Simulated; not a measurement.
# AlSiH (triplet): correlated methods under varied settings at scale of all distances = 1.000

What do other methods and options give for AlSiH (triplet) at this geometry, and how long do they take?

Method: the settings change from run to run; program: unnamed code, Gaussian basis.

16 further runs of the same task are left out: 15 that didn't finish, 1 set aside as unsound or not needed.

## (1) What is computed

The geometry derives from a PBE0/def2-TZVP stationary point (not a proven minimum). All distances are scaled together.

3 atoms, charge 0, spin multiplicity 3.

Atoms are counted from 1 here; the program's logs count them from 0.

Bond lengths: Si1–Al2 2.390 Å, Si1–H3 1.598 Å. Angles: Al2–Si1–H3 57.3°.

## (2) NEVPT4(SD)(2,5)/6-31G

in.yaml reads:

```yaml
crystal:
  periodic: [false, false, false]
  atoms:
    - {symbol: Si, position_ang: [0.000000, -0.035961, 1.165412]}
    - {symbol: Al, position_ang: [0.000000, -0.011793, -1.224879]}
    - {symbol: H, position_ang: [0.000000, 1.317723, 0.315431]}
basis:
  gaussian: {orbitals: 6-31G}
magnetization: {spin_polarized: false, initial_magnetization: 2}
correlation: {method: fic_nevpt4_sd, electrons: valence, active_space: {window: {electrons: 2, orbitals: 5}}}
scf: {lower_state_search: off}
```

On the command line:

```bash
$ dft run in.yaml --threads 1 --pin off --events-out ev --progress --plain --max-ram 2393MiB
```

Standard output:

```text
Functional definition: HF
  name "HF"
  cite "Fock, Z. Phys. 61, 126 (1930) doi:10.1007/BF01340294"
  parent pbe
  exchange = exact_x
  correlation = 0
these checks for a lower state are left out or cut short: stability, starts, cluster_reference, orbital_swaps, neighbouring_geometries, increment
310 factors; integrals over basis functions are off by at most 2.1e-4 eV
mean field evaluation 1: about -14456.5623 eV, gradient 5.3e0 eV
mean field evaluation 2: about -14456.5653 eV, gradient 5.3e0 eV
mean field evaluation 4: about -14456.8739 eV, gradient 1.2e0 eV
mean field evaluation 8: about -14456.9082 eV, gradient 4.7e-2 eV
mean field -14456.90826189 eV, -531.2815793803 hartree, gradient 2.8e-6 eV, S^2 2.000000; 0 other end points of the search recorded, 0 dependent functions left out
reference -14456.90826189 eV, -531.2815793803 hartree; 15, 13 occupied and 13, 15 virtual orbitals, 310 factors
state -14457.00756507 eV, -531.2852287045 hartree
state -14457.00756507 eV, -531.2852287045 hartree; corrected -14459.46506204 eV, -531.3755400527 hartree
WARN: 1 active orbitals are nearly empty or full. The corrections depend on them more than the energy does, and are more stable in an active space without them
Total energy: -14459.46506204 eV, -531.3755400527 hartree
Checks for a lower state left out: stability, starts, cluster_reference, orbital_swaps, neighbouring_geometries, increment
```

Wall time 1.2 s (1 thread of Intel Xeon Platinum 8488C, shared host).

From the report: 12 determinants; active occupations 0.99, 0.99, 0.01, 0.01, 0.00. The report marks this result as in doubt.

## (3) BCCD(T)/cc-pVDZ

in.yaml reads:

```yaml
crystal:
  periodic: [false, false, false]
  atoms:
    - {symbol: Si, position_ang: [0.000000, -0.035961, 1.165412]}
    - {symbol: Al, position_ang: [0.000000, -0.011793, -1.224879]}
    - {symbol: H, position_ang: [0.000000, 1.317723, 0.315431]}
basis:
  gaussian: {orbitals: cc-pVDZ}
magnetization: {spin_polarized: false, initial_magnetization: 2}
hamiltonian: {xc: {name: PBE}}
correlation: {method: bccd_t, electrons: valence, diis_vectors: 12}
output: {forces: true}
```

Launched as before.

Standard output, shortened:

```text
Functional definition: PBE
  name "PBE"
  cite "Perdew, Burke & Ernzerhof, Phys. Rev. Lett. 77, 3865 (1996) doi:10.1103/PhysRevLett.77.3865"
  parent pbe
[...]
411 factors; integrals over basis functions are off by at most 9.5e-4 eV
[...]
mean field -14480.47212684 eV, -532.1475354448 hartree, gradient 1.2e-6 eV, S^2 2.000000; 0 other end points of the search recorded, 0 dependent functions left out
[...]
10 core orbitals not correlated: weight in the atoms' cores, before any rotation towards them, 1.000 or more for the frozen orbitals, at most 0.000 for the correlated occupied ones
reference -14458.37314666 eV, -531.3354129025 hartree; 5, 3 occupied and 26, 28 virtual orbitals, 411 factors
second order -3.68718676 eV of doubles, -0.25082994 eV of singles
cycle   1  -4.39456569 eV  change   -4.6e-1 eV  update   7.3e-2
[...]
cycle  15  -4.62029005 eV  change   -2.2e-7 eV  update   1.1e-6
perturbative correction -0.19276513 eV, -0.0070839877 hartree
[...]
Total energy: -14463.18620183 eV, -531.5122894177 hartree
Atom 0 at     0.000000    -0.035961     1.165412 Å, force    -0.000000    -0.119532     0.531011 eV/Å
Atom 1 at     0.000000    -0.011793    -1.224879 Å, force     0.000000    -0.015499    -0.482202 eV/Å
Atom 2 at     0.000000     1.317723     0.315431 Å, force    -0.000000     0.135031    -0.048809 eV/Å
Dipole moment:    -0.000000     0.013456    -0.224982 e Å
```

Wall time 4.5 s (1 thread of Intel Xeon Platinum 8488C, shared host).

From the report: correlation -4.8131 eV; largest double amplitude 0.08.

## (4) BCCD on UHF/6-31G

in.yaml reads:

```yaml
crystal:
  periodic: [false, false, false]
  atoms:
    - {symbol: Si, position_ang: [0.000000, -0.035961, 1.165412]}
    - {symbol: Al, position_ang: [0.000000, -0.011793, -1.224879]}
    - {symbol: H, position_ang: [0.000000, 1.317723, 0.315431]}
basis:
  gaussian: {orbitals: 6-31G}
magnetization: {spin_polarized: true, initial_magnetization: 2}
correlation: {method: bccd, electrons: all}
output: {forces: true}
```

Same command.

Standard output, shortened:

```text
Functional definition: HF
  name "HF"
  cite "Fock, Z. Phys. 61, 126 (1930) doi:10.1007/BF01340294"
  parent pbe
[...]
310 factors; integrals over basis functions are off by at most 2.1e-4 eV
[...]
mean field -14457.06825038 eV, -531.2874588488 hartree, gradient 2.9e-6 eV, S^2 2.047112; 3 other end points of the search recorded, 0 dependent functions left out
determinant -14457.06825038 eV, -531.2874588488 hartree, with singles and doubles -14459.71788147 eV, -531.3848309951 hartree
determinant -14454.41067662 eV, -531.1897948144 hartree, with singles and doubles -14456.87310073 eV, -531.2802872315 hartree
reference -14457.06825038 eV, -531.2874588488 hartree; 15, 13 occupied and 13, 15 virtual orbitals, 310 factors
second order -1.93286219 eV of doubles, -0.00000000 eV of singles
cycle   1  -2.64204345 eV  change    7.6e-3 eV  update   1.4e-2
[...]
cycle  14  -2.63473267 eV  change    1.3e-7 eV  update   3.1e-7
[...]
Total energy: -14459.70298305 eV, -531.3842834886 hartree
Atom 0 at     0.000000    -0.035961     1.165412 Å, force     0.000000    -0.492417     1.247639 eV/Å
Atom 1 at     0.000000    -0.011793    -1.224879 Å, force    -0.000000    -0.201579    -1.189047 eV/Å
Atom 2 at     0.000000     1.317723     0.315431 Å, force    -0.000000     0.693996    -0.058592 eV/Å
Dipole moment:     0.000000    -0.006602    -0.325975 e Å
```

It took 4 s on 1 thread of Intel Xeon Platinum 8488C, shared host.

From the report: ⟨S²⟩ of the determinant 2.047 (pure triplet: 2.00); correlation -2.6347 eV; largest double amplitude 0.10.

## (5) MRCISD+Q(relaxed)(6,7)/6-31G*

in.yaml reads:

```yaml
crystal:
  periodic: [false, false, false]
  atoms:
    - {symbol: Si, position_ang: [0.000000, -0.035961, 1.165412]}
    - {symbol: Al, position_ang: [0.000000, -0.011793, -1.224879]}
    - {symbol: H, position_ang: [0.000000, 1.317723, 0.315431]}
basis:
  gaussian: {orbitals: "6-31G*"}
magnetization: {spin_polarized: false, initial_magnetization: 2}
correlation: {method: fic_mrcisd_q_relaxed, electrons: valence, active_space: {window: {electrons: 6, orbitals: 7}}}
```

Same command.

Standard output:

```text
Functional definition: HF
  name "HF"
  cite "Fock, Z. Phys. 61, 126 (1930) doi:10.1007/BF01340294"
  parent pbe
  exchange = exact_x
  correlation = 0
362 factors; integrals over basis functions are off by at most 1.1e-3 eV
mean field evaluation 1: about -14457.3624 eV, gradient 6.0e0 eV
mean field evaluation 2: about -14457.3818 eV, gradient 6.0e0 eV
mean field evaluation 4: about -14457.7393 eV, gradient 1.4e0 eV
mean field evaluation 8: about -14457.7700 eV, gradient 1.6e-1 eV
mean field evaluation 16: about -14457.4625 eV, gradient 2.1e0 eV
mean field -14457.77271466 eV, -531.3133474335 hartree, gradient 2.1e-6 eV, S^2 2.000000; 2 other end points of the search recorded, 0 dependent functions left out
reference -14457.77271466 eV, -531.3133474335 hartree; 15, 13 occupied and 25, 27 virtual orbitals, 362 factors
state -14459.00071356 eV, -531.3584755605 hartree
contracted CI cycle   1: correlation 0.00000000 eV, 0.0000000000 hartree, residual 1.04e1 eV
contracted CI cycle   2: correlation -2.49670047 eV, -0.0917520500 hartree, residual 2.44e0 eV
contracted CI cycle   3: correlation -2.66229900 eV, -0.0978376837 hartree, residual 9.51e-1 eV
contracted CI cycle   4: correlation -2.68743580 eV, -0.0987614442 hartree, residual 4.32e-1 eV
contracted CI cycle   5: correlation -2.69279294 eV, -0.0989583155 hartree, residual 1.97e-1 eV
contracted CI cycle   6: correlation -2.69380557 eV, -0.0989955288 hartree, residual 8.96e-2 eV
contracted CI cycle   7: correlation -2.69401538 eV, -0.0990032391 hartree, residual 3.84e-2 eV
contracted CI cycle   8: correlation -2.69405364 eV, -0.0990046451 hartree, residual 1.78e-2 eV
contracted CI cycle   9: correlation -2.69406220 eV, -0.0990049599 hartree, residual 8.14e-3 eV
contracted CI cycle  10: correlation -2.69406425 eV, -0.0990050351 hartree, residual 4.06e-3 eV
contracted CI cycle  11: correlation -2.69406473 eV, -0.0990050526 hartree, residual 2.17e-3 eV
contracted CI cycle  12: correlation -2.69406486 eV, -0.0990050577 hartree, residual 1.11e-3 eV
state -14459.00071356 eV, -531.3584755605 hartree; corrected -14461.92133783 eV, -531.4658065230 hartree
state -14458.97733887 eV, -531.3576165566 hartree
contracted CI cycle   1: correlation 0.00000000 eV, 0.0000000000 hartree, residual 1.02e1 eV
contracted CI cycle   2: correlation -2.51426950 eV, -0.0923976999 hartree, residual 2.52e0 eV
contracted CI cycle   3: correlation -2.67858399 eV, -0.0984361462 hartree, residual 1.00e0 eV
contracted CI cycle   4: correlation -2.70593618 eV, -0.0994413203 hartree, residual 4.50e-1 eV
contracted CI cycle   5: correlation -2.71191636 eV, -0.0996610880 hartree, residual 2.05e-1 eV
contracted CI cycle   6: correlation -2.71308502 eV, -0.0997040355 hartree, residual 8.75e-2 eV
contracted CI cycle   7: correlation -2.71330330 eV, -0.0997120572 hartree, residual 3.87e-2 eV
contracted CI cycle   8: correlation -2.71334800 eV, -0.0997136999 hartree, residual 1.95e-2 eV
contracted CI cycle   9: correlation -2.71335915 eV, -0.0997141097 hartree, residual 9.46e-3 eV
contracted CI cycle  10: correlation -2.71336182 eV, -0.0997142078 hartree, residual 4.53e-3 eV
contracted CI cycle  11: correlation -2.71336244 eV, -0.0997142303 hartree, residual 2.47e-3 eV
contracted CI cycle  12: correlation -2.71336262 eV, -0.0997142369 hartree, residual 1.25e-3 eV
state -14458.97733887 eV, -531.3576165566 hartree; corrected -14461.92671968 eV, -531.4660043021 hartree
state -14458.97733887 eV, -531.3576165566 hartree; corrected -14461.92671968 eV, -531.4660043021 hartree
WARN: the results are in doubt because another end's mean lies 0.023 eV lower, and its corrected mean 0.005 eV higher
Total energy: -14461.92671968 eV, -531.4660043021 hartree
In doubt: another end's mean lies 0.023 eV lower, and its corrected mean 0.005 eV higher
```

It took 6.5 s on 1 thread of Intel Xeon Platinum 8488C, shared host.

From the report: 600 determinants; active occupations 1.97, 1.91, 1.01, 0.99, 0.06, 0.05, 0.03. Mind the lines of doubt at the end of the log.

## (6) CCSDT/6-31G

in.yaml reads:

```yaml
crystal:
  periodic: [false, false, false]
  atoms:
    - {symbol: Si, position_ang: [0.000000, -0.035961, 1.165412]}
    - {symbol: Al, position_ang: [0.000000, -0.011793, -1.224879]}
    - {symbol: H, position_ang: [0.000000, 1.317723, 0.315431]}
basis:
  gaussian: {orbitals: 6-31G}
magnetization: {spin_polarized: false, initial_magnetization: 2}
hamiltonian: {xc: {name: r2SCAN}}
correlation: {method: ccsdt, electrons: outside_noble_gas}
```

The command is unchanged.

Standard output, shortened:

```text
Functional definition: r2SCAN
  name "r2SCAN"
  cite "Furness, Kaplan, Ning, Perdew & Sun, J. Phys. Chem. Lett. 11, 8208 (2020) doi:10.1021/acs.jpclett.0c02405"
  cite "Furness, Kaplan, Ning, Perdew & Sun, J. Phys. Chem. Lett. 11, 9248 (2020) doi:10.1021/acs.jpclett.0c03077"
  parent r2scan
[...]
566 factors; integrals over basis functions are off by at most 1.2e-7 eV
[...]
mean field -14485.00403954 eV, -532.3140801648 hartree, gradient 8.9e-6 eV, S^2 2.000000; 0 other end points of the search recorded, 0 dependent functions left out
[...]
10 core orbitals not correlated: weight in the atoms' cores, before any rotation towards them, 1.000 or more for the frozen orbitals, at most 0.000 for the correlated occupied ones
reference -14456.63261677 eV, -531.2714496089 hartree; 5, 3 occupied and 13, 15 virtual orbitals, 566 factors
second order -2.11180813 eV of doubles, -0.20582578 eV of singles
cycle   1  -2.61610417 eV  change   -3.0e-1 eV  update   8.3e-2
[...]
cycle  17  -2.94341813 eV  change    3.4e-7 eV  update   3.5e-7
Total energy: -14459.57603490 eV, -531.3796182300 hartree
```

Wall time 2.8 s (1 thread of Intel Xeon Platinum 8488C, shared host).

From the report: correlation -2.9434 eV; T1 0.027; largest double amplitude 0.11. The orbitals are Kohn-Sham ones, so correlation energy and T1 don't compare with those on Hartree-Fock orbitals.

## (7) CCSDT(Q) on UHF/6-31G

in.yaml reads:

```yaml
crystal:
  periodic: [false, false, false]
  atoms:
    - {symbol: Si, position_ang: [0.000000, -0.035961, 1.165412]}
    - {symbol: Al, position_ang: [0.000000, -0.011793, -1.224879]}
    - {symbol: H, position_ang: [0.000000, 1.317723, 0.315431]}
basis:
  gaussian: {orbitals: 6-31G}
magnetization: {spin_polarized: true, initial_magnetization: 2}
correlation: {method: ccsdt_q, electrons: outside_noble_gas}
accuracy: high
scf: {lower_state_search: off}
output: {forces: true}
```

The command is unchanged.

Standard output, shortened:

```text
Functional definition: HF
  name "HF"
  cite "Fock, Z. Phys. 61, 126 (1930) doi:10.1007/BF01340294"
  parent pbe
[...]
595 factors; integrals over basis functions are off by at most 2.6e-9 eV
[...]
mean field -14457.06832287 eV, -531.2874615126 hartree, gradient 1.3e-8 eV, S^2 2.047113; 0 other end points of the search recorded, 0 dependent functions left out
10 core orbitals not correlated: weight in the atoms' cores, before any rotation towards them, 1.000 or more for the frozen orbitals, at most 0.000 for the correlated occupied ones
reference -14457.06832287 eV, -531.2874615126 hartree; 5, 3 occupied and 13, 15 virtual orbitals, 595 factors
second order -1.73796004 eV of doubles, -0.00000000 eV of singles
cycle   1  -2.15920623 eV  change   -4.2e-1 eV  update   9.2e-2
[...]
cycle  28  -2.57054905 eV  change  -1.5e-10 eV  update  7.6e-10
perturbative correction -0.00606197 eV, -0.0002227731 hartree
[...]
Total energy: -14459.64493389 eV, -531.3821502209 hartree
Atom 0 at     0.000000    -0.035961     1.165412 Å, force    -0.000000    -0.529185     1.282139 eV/Å
Atom 1 at     0.000000    -0.011793    -1.224879 Å, force     0.000000    -0.198283    -1.196851 eV/Å
Atom 2 at     0.000000     1.317723     0.315431 Å, force    -0.000000     0.727468    -0.085289 eV/Å
Dipole moment:    -0.000000    -0.006387    -0.301208 e Å
Checks for a lower state left out: starts, cluster_reference, orbital_swaps, neighbouring_geometries, increment
```

Wall time 12 s (1 thread of Intel Xeon Platinum 8488C, shared host).

From the report: ⟨S²⟩ of the determinant 2.047 (pure triplet: 2.00); correlation -2.5766 eV; T1 0.040; largest double amplitude 0.11.

## (8) The runs in one table

Where basis and cores are those of an earlier FCI/6-31G run (-14459.6456 eV), and the state is the same kind, the miss against it is given. † marks a result that the program doubts.

| level | correlated | functions | energy (eV) | from FCI (meV) | time |
| --- | --- | --- | --- | --- | --- |
| NEVPT4(SD)(2,5)/6-31G † | valence | 28 | -14459.4651 |  | 1.2 s |
| BCCD(T)/cc-pVDZ (on PBE orbitals) | valence | 41 | -14463.1862 |  | 4.5 s |
| BCCD on UHF/6-31G | all | 28 | -14459.7030 |  | 4 s |
| MRCISD+Q(relaxed)(6,7)/6-31G* † | valence | 40 | -14461.9267 |  | 6.5 s |
| CCSDT/6-31G (on r2SCAN orbitals) | outside noble gas | 28 | -14459.5760 | 69.5 | 2.8 s |
| CCSDT(Q) on UHF/6-31G | outside noble gas | 28 | -14459.6449 | 0.6 | 12 s |

## (9) Results

| quantity | value |
| --- | --- |
| runs | 6 |
| quickest | NEVPT4(SD)(2,5)/6-31G †, 1.2 s |
| slowest | CCSDT(Q) on UHF/6-31G, 12 s |

In words: Total energies in different bases, with other cores or another treatment of relativity can't be set against each other. CCSDT(Q) on UHF/6-31G took 10 times as long as NEVPT4(SD)(2,5)/6-31G †; the jobs differ in more than the method. Among the correlated runs with a miss given, it spans +1 to +70 meV. Cores frozen from Kohn-Sham orbitals shift the total energy.
